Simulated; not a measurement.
# HfO2: computed property card

HfO$_{2}$:
```xyz
12
Lattice="5.1619 0.0000 0.0000 0.0000 5.2122 0.0000 -0.8985 0.0000 5.2769" Properties=species:S:1:pos:R:3 pbc="T T T"
Hf     0.7869     2.3826     3.7381
Hf     3.4766     2.8296     1.5388
Hf     3.0273     4.9887     4.1773
Hf     1.2361     0.2235     1.0997
O      1.4411     3.8717     5.1537
O      2.8223     1.3405     0.1233
O      2.3730     1.2656     2.7618
O      1.8904     3.9466     2.5152
O      0.0332     1.7125     1.8391
O      4.2302     3.4997     3.4378
O      4.6795     4.3186     0.7994
O     -0.4160     0.8936     4.4776
```

Space group P2_1/c (No. 14); conventional cell a = 5.162 Å, b = 5.212 Å, c = 5.353 Å, α = 90.00°, β = 99.66°, γ = 90.00°.

Method: plane-wave PAW PBE. The cell and atoms are relaxed at this level. Other levels are named where they apply.

**Cell and energy**

```yaml
volume_per_atom: 11.83 Å³
density: 9.85 g/cm³
Formation energy from the elements (no fitted shifts): -3.44 eV/atom
```

**Electronic structure**

```yaml
band_gap: 4.04 eV (indirect)
valence_band_maximum: at Γ
conduction_band_minimum: at Y2 (k = 0.500, 0.000, 0.000 in fractions of the reciprocal vectors)
smallest_direct_gap_on_the_standard_path: 4.13 eV
electron_effective_mass: 1.1, 1.1, 4.5 mₑ (principal values)
Electron effective mass with spin–orbit coupling: 1.1, 1.1, 4.7 mₑ (principal values)
hole_effective_mass: 1.7 along z (mₑ)
Hole effective mass with spin–orbit coupling: 1.7, 2.4, 8.0 mₑ (principal values)
Gap with spin–orbit coupling: 4.04 eV
```

Measured values beside these (the calculation is for a static lattice, so differences also hold thermal and zero-point effects unless the basis says static lattice):

| quantity | measured | PBE | basis and source |
|---|---|---|---|
| gap (eV) | 5.70 | 4.04 (4.04 with spin–orbit coupling) | temperature not stated; as given in Kamal Choudhary, Qin Zhang, Andrew C.E. Reid et al., Scientific Data (2018), arXiv:1804.01032 |

The PBE relaxation kept the symmetry of its start. The run is not spin-polarised. The references are the lowest solids computed at this level, not always the standard phases (solids in place of the gases). Scalar-relativistic: spin–orbit coupling is off unless named, which matters more the heavier the elements.

Potentials: the earlier of the program's two PAW sets.
